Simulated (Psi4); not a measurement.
# TPSS/cc-pVDZ run of C2H6S (dimethyl sulfide)

Aim: the vertical ionisation energy of C2H6S (dimethyl sulfide) at TPSS/cc-pVDZ, from 2 runs. 

Program for the calculation: Psi4 1.11.

1 further run of the same task is left out (set aside as unsound or not needed).

**The experiment to reproduce.**

NIST CCCBDB quotes, for the gas: dipole moment 1.5 D.

How close the calculation comes is told below.

**1. The structure to begin with**

C2H6S has 9 atoms, charge 0, and is taken as a singlet. As SMILES, `CSC`. The coordinates come from a PBE0-D4/def2-TZVP relaxation.

Bond lengths: C1–S2 1.795 Å, S2–C3 1.795 Å, C1–H4 1.092 Å, C1–H5 1.090 Å, C1–H6 1.092 Å, C3–H7 1.092 Å, C3–H8 1.090 Å, C3–H9 1.092 Å. Some angles: C1–S2–C3 99.4°, S2–C1–H4 111.2°, S2–C1–H5 107.2°, S2–C1–H6 111.2°, S2–C3–H7 111.2°, S2–C3–H8 107.2°, S2–C3–H9 111.2°, H4–C1–H5 108.7°, H4–C1–H6 109.7°, H5–C1–H6 108.7°.

**2. The energy at TPSS/cc-pVDZ**

File input.json:

```json
{
  "schema_name": "qcschema_input",
  "schema_version": 1,
  "molecule": {
    "schema_name": "qcschema_molecule",
    "schema_version": 2,
    "symbols": ["C", "S", "C", "H", "H", "H", "H", "H", "H"],
    "geometry": [-0.89743094, 1.97835428, -1.38422439, 1.56185864, -0.35035522, -1.57981104, 0.98757087, -2.00953476, 1.32299726, -2.76145679, 1.09452937, -1.33546945, -0.76477216, 3.14828372, -3.0753403, -0.65649086, 3.18248777, 0.27419926, -0.8962971, -2.85121878, 1.34265041, 2.38634615, -3.51734724, 1.45017583, 1.20810191, -0.76307141, 2.95269707],
    "molecular_charge": 0,
    "molecular_multiplicity": 1,
    "fix_symmetry": "c1",
    "fix_com": true,
    "fix_orientation": true
  },
  "driver": "energy",
  "model": {
    "method": "tpss",
    "basis": "cc-pVDZ"
  },
  "keywords": {
    "puream": true,
    "e_convergence": 1e-09,
    "d_convergence": 1e-08,
    "scf_type": "pk",
    "dft_radial_points": 99,
    "dft_spherical_points": 590,
    "scf_properties": ["QUADRUPOLE", "MULLIKEN_CHARGES", "WIBERG_LOWDIN_INDICES"]
  }
}
```

Run with:

```
$ psi4 --qcschema input.json -n 1 --memory 1600MB
```

stdout:

```text
[...]
  Running in c1 symmetry.
[...]
  Nuclear repulsion =  111.397065927313164
[...]
  Multiplicity = 1
[...]
  Nalpha       = 17
  Nbeta        = 17
[...]
    Number of basis functions: 76
[...]
   @RKS iter   1:  -477.69381219203945   -8.94607e-02   1.07412e-02 ADIIS/DIIS
[...]
   @RKS iter  11:  -478.05129730137753   -4.77485e-12   3.17854e-09 DIIS
[...]
    Orbital Energies [Eh]
    ---------------------
    Doubly Occupied:
       1A    -88.354226     2A    -10.020834     3A    -10.020819
       4A     -7.722175     5A     -5.704645     6A     -5.700179
       7A     -5.691486     8A     -0.741032     9A     -0.653399
      10A     -0.545701    11A     -0.400308    12A     -0.397536
      13A     -0.385548    14A     -0.367108    15A     -0.326327
      16A     -0.276300    17A     -0.183105
[...]
  @RKS Final Energy:  -478.05129730137753
   => Energetics <=
    Nuclear Repulsion Energy =            111.3970659273131645
    One-Electron Energy =                -877.3900804569975662
    Two-Electron Energy =                 326.7934695464659285
    DFT Exchange-Correlation Energy =     -38.8517523181590505
    Empirical Dispersion Energy =           0.0000000000000000
    VV10 Nonlocal Energy =                  0.0000000000000000
    Total Energy =                       -478.0512973013775309
[...]
 Multipole Moments:
 ------------------------------------------------------------------------------------
     Multipole            Electronic (a.u.)      Nuclear  (a.u.)        Total (a.u.)
 ------------------------------------------------------------------------------------
 L = 1.  Multiply by 2.5417464519 to convert [e a0] to [Debye]
 Dipole X            :        -24.4575877           24.0460090           -0.4115788
 Dipole Y            :          5.5899083           -5.4991030            0.0908053
 Dipole Z            :         24.4557811          -24.0354266            0.4203545
 Magnitude           :                                                    0.5952651
 L = 2.  Multiply by 1.3450342976 to convert [e a0^2] to [Debye ang]
 Quadrupole XX       :        -87.4065200           66.3135166          -21.0930033
 Quadrupole XY       :         44.7983479          -45.5946776           -0.7963297
[...]
  Mulliken Charges: (a.u.)
   Center  Symbol    Alpha    Beta     Spin     Total
       1     C     3.05955  3.05955  0.00000 -0.11909
       2     S     8.05497  8.05497  0.00000 -0.10995
       3     C     3.05954  3.05954  0.00000 -0.11907
       4     H     0.47169  0.47169  0.00000  0.05663
       5     H     0.46960  0.46960  0.00000  0.06080
       6     H     0.47168  0.47168  0.00000  0.05663
       7     H     0.47169  0.47169  0.00000  0.05662
       8     H     0.46960  0.46960  0.00000  0.06080
       9     H     0.47169  0.47169  0.00000  0.05662
   Total alpha = 17.00000, Total beta = 17.00000, Total charge = -0.00000
[...]
```

The result, in JSON:

```text
{
 "driver": "energy",
 "model": {
  "method": "tpss",
  "basis": "cc-pVDZ"
 },
 "success": true,
 "return_result": -478.05129730137753,
 "properties": {
  "calcinfo_nbasis": 76,
  "calcinfo_nmo": 76,
  "calcinfo_nalpha": 17,
  "calcinfo_nbeta": 17,
  "calcinfo_natom": 9,
  "nuclear_repulsion_energy": 111.39706592731316,
  "return_energy": -478.05129730137753,
  "scf_one_electron_energy": -877.3900804569976,
  "scf_two_electron_energy": 326.79346954646593,
  "scf_xc_energy": -38.85175231815905,
  "scf_dipole_moment": [-0.41157875060502036, 0.09080530056746206, 0.42035445799344373],
  "scf_total_energy": -478.05129730137753,
  "scf_iterations": 11
 }
}
```

It took 27 s on 1 thread of AMD EPYC 9R45 (Zen 5), shared host; peak memory 1.3 GiB.

**3. The doublet cation**

File calc.dat:

```
memory 1.6 GB

molecule mol {
  1 2
  C     -0.474900     1.046900    -0.732500
  S      0.826500    -0.185400    -0.836000
  C      0.522600    -1.063400     0.700100
  H     -1.461300     0.579200    -0.706700
  H     -0.404700     1.666000    -1.627400
  H     -0.347400     1.684100     0.145100
  H     -0.474300    -1.508800     0.710500
  H      1.262800    -1.861300     0.767400
  H      0.639300    -0.403800     1.562500
  units angstrom
  symmetry c1
}

set basis cc-pVDZ
set reference uks
set puream true
set e_convergence 1e-09
set d_convergence 1e-08
set scf_type pk
set dft_radial_points 99
set dft_spherical_points 590
set maxiter 200

e, wfn = energy('tpss', return_wfn=True)
oeprop(wfn, 'QUADRUPOLE', 'MAYER_INDICES', 'DIPOLE')
```

Run with:

```
$ psi4 -i calc.dat -o calc.out -n 1
```

calc.out:

```text
[...]
  Running in c1 symmetry.
[...]
  Nuclear repulsion =  111.397065897572247
[...]
  Multiplicity = 2
[...]
  Nalpha       = 17
  Nbeta        = 16
[...]
    Number of basis functions: 76
[...]
   @UKS iter   1:  -477.39535125407053    2.09000e-01   1.06447e-02 ADIIS/DIIS
[...]
   @UKS iter  13:  -477.73922525230904   -4.54747e-13   3.22667e-09 DIIS
[...]
   @S^2 Observed:                7.537858351E-01
[...]
    Orbital Energies [Eh]
    ---------------------
    Alpha Occupied:
       1A    -88.694921     2A    -10.255398     3A    -10.255382
       4A     -8.058974     5A     -6.042396     6A     -6.036534
       7A     -6.031856     8A     -1.026167     9A     -0.893021
      10A     -0.809058    11A     -0.650132    12A     -0.635808
      13A     -0.634952    14A     -0.602288    15A     -0.564642
      16A     -0.549133    17A     -0.502357
    Alpha Virtual:
      18A     -0.227823    19A     -0.189340    20A     -0.140547
      21A     -0.101925    22A     -0.093660    23A     -0.076461
      24A     -0.074028    25A     -0.049874    26A      0.099642
[...]
  @UKS Final Energy:  -477.73922525230904
   => Energetics <=
    Nuclear Repulsion Energy =            111.3970658975722472
    One-Electron Energy =                -868.0953663200700703
    Two-Electron Energy =                 317.4908560115298428
    DFT Exchange-Correlation Energy =     -38.5317808413410390
    Empirical Dispersion Energy =           0.0000000000000000
    VV10 Nonlocal Energy =                  0.0000000000000000
    Total Energy =                       -477.7392252523090406
[...]
 Multipole Moments:
 ------------------------------------------------------------------------------------
     Multipole            Electronic (a.u.)      Nuclear  (a.u.)        Total (a.u.)
 ------------------------------------------------------------------------------------
 L = 1.  Multiply by 2.5417464519 to convert [e a0] to [Debye]
 Dipole X            :          2.6906725           -3.1025308           -0.4118584
 Dipole Y            :         -0.5937996            0.6846892            0.0908896
 Dipole Z            :         -2.7482176            3.1688697            0.4206521
 Magnitude           :                                                    0.5956815
 L = 2.  Multiply by 1.3450342976 to convert [e a0^2] to [Debye ang]
 Quadrupole XX       :        -65.1085805           49.5904328          -15.5181476
 Quadrupole XY       :         40.1125272          -41.7679950           -1.6554679
[...]
```

Run time: 50 s. Hardware: 1 thread of AMD EPYC 9R45 (Zen 5), shared host; peak memory 1.3 GiB.

**4. What came out**

Level: TPSS/cc-pVDZ.

```
                                          quantity          value
                       singlet C2H6S: total energy  -478.05130 Eh
                      singlet C2H6S: dipole moment         1.51 D
                        singlet C2H6S: HOMO energy       -4.98 eV
                        singlet C2H6S: LUMO energy        0.74 eV
                      singlet C2H6S: HOMO–LUMO gap        5.73 eV
                      doublet cation: total energy  -477.73923 Eh
doublet cation: HOMO energy (highest over α and β)      -13.67 eV
 doublet cation: LUMO energy (lowest over α and β)      -11.89 eV
                              doublet cation: ⟨S²⟩          0.754
vertical ionisation energy (to the doublet cation)       8.492 eV
```

**Reading.** Removing an electron at fixed nuclei costs 8.49 eV (819 kJ/mol). −ε(HOMO) before ionisation, 4.98 eV, is 3.51 eV below this ionisation energy. Mulliken charges (singlet C2H6S) run from -0.12 on C1 to +0.06 on H5. At TPSS/cc-pVDZ: Experiment gives 1.50 D for the dipole moment (NIST CCCBDB), so the computed value is 0.01 D (0.9 %) too high.
